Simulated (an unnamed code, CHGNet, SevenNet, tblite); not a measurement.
# Wurtzite AlN, elastic constant C13

Reference value: 98.9 GPa (measured, temperature not stated, no zero-point or thermal correction; as tabulated in Oses et al. (2018), arXiv:1811.08464).

```
level (code)       value (GPa)  cell (Å³/atom)
-----------------  -----------  --------------
GFN1-xTB (tblite)         57.6           12.96
CHGNet 0.3.0               157           10.63
SevenNet-l3i5              107           10.63
LDA (unnamed code)               [?]           10.21
PBE (unnamed code)               [?]           10.65
PBEsol (unnamed code)            107           10.46
r²SCAN (unnamed code)            105           10.40
```

### Question
Complete the blanks.

### Answer

- LDA (unnamed code), value (GPa): 112
- PBE (unnamed code), value (GPa): 97.4

Differences against the reference: GFN1-xTB -42 %, CHGNet 0.3.0 +59 %, SevenNet-l3i5 +8.2 %, LDA +13.2 %, PBE -1.5 %, PBEsol +8.2 %, r²SCAN +6.2 %.

The reference's temperature isn't stated, so close values are not ranked against it. Off by more than 25 %, or 35 % on the side where a correction would as a rule narrow the miss (bounds picked here): CHGNet 0.3.0 (+59 %), GFN1-xTB (-42 %).

The reference isn't brought to a static lattice, while the calculations are for one, so the differences are not the levels' errors alone.  GFN1-xTB: the method was fitted mainly to molecules. GFN1-xTB: the run uses a supercell at the zone centre in place of a k mesh. Each level is taken at its own relaxed cell. Cutoffs differ between the levels. The unnamed code's density-functional and Hartree–Fock values are scalar-relativistic unless marked +SOC, with PAW data made under PBE.

Machine-learned potentials (CHGNet 0.3.0, SevenNet-l3i5) are trained on DFT data: a solid inside that data is no test of them.

Differences are worked out from the printed values.
